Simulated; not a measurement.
## How the band gap of GeS (Pnma, No. 62) moves with the method

The reference, 1.65 eV (measured, room temperature, not corrected to a static lattice, our sources range from 1.58 to 1.65; as tabulated in Setten et al. (2017), arXiv:1709.07349), can be set against the levels below only roughly: they are for a static lattice. They also leave out spin–orbit coupling, which changes the gap of this solid only a little.

```json
[
 {"level (code)": "LDA", "value (eV)": "0.73 (indirect)", "cell (Å³/atom)": "18.96"},
 {"level (code)": "PBE", "value (eV)": "1.24 (direct)", "cell (Å³/atom)": "22.03"},
 {"level (code)": "PBEsol", "value (eV)": "0.84 (indirect)", "cell (Å³/atom)": "19.57"},
 {"level (code)": "PBE-D3(BJ)", "value (eV)": "1.24 (indirect)", "cell (Å³/atom)": "21.36"},
 {"level (code)": "PBE-D4", "value (eV)": "0.98 (indirect)", "cell (Å³/atom)": "19.98"},
 {"level (code)": "HSE06", "value (eV)": "1.71 (direct)", "cell (Å³/atom)": "21.75"},
 {"level (code)": "G0W0@PBEsol", "value (eV)": "1.59 (indirect)", "cell (Å³/atom)": "20.48"}
]
```

Computed values are for a static lattice. Spin–orbit coupling is included only where a level's name says +SOC; with heavier elements it mostly lowers gaps and can invert bands.  LDA, PBE, PBEsol, PBE-D3(BJ), PBE-D4: the gap is read on the k mesh or supercell of the run alone and can be too large. LDA: LDA has no dispersion term either, though it tends to give short spacings of layers, chains or molecules. PBE: for a layered or molecular solid the relaxed cell lies over 5 % above the published volume, where the minimum can be shallow. PBE, PBEsol, HSE06: the cell comes from a level without a dispersion term, which matters for the spacing of layers, chains or molecules. G0W0@PBEsol: filled d or f shells below the valence bands can shift G0W0 gaps through exchange with them, which wasn't tested here. Values are at the level's own equilibrium cell; G0W0@PBEsol at the measured cell. Cutoffs and k meshes differ between the levels. The program's density-functional and Hartree–Fock values are scalar-relativistic unless marked +SOC, with PAW data made under PBE.

The program is a quantum-chemistry and plane-wave code.
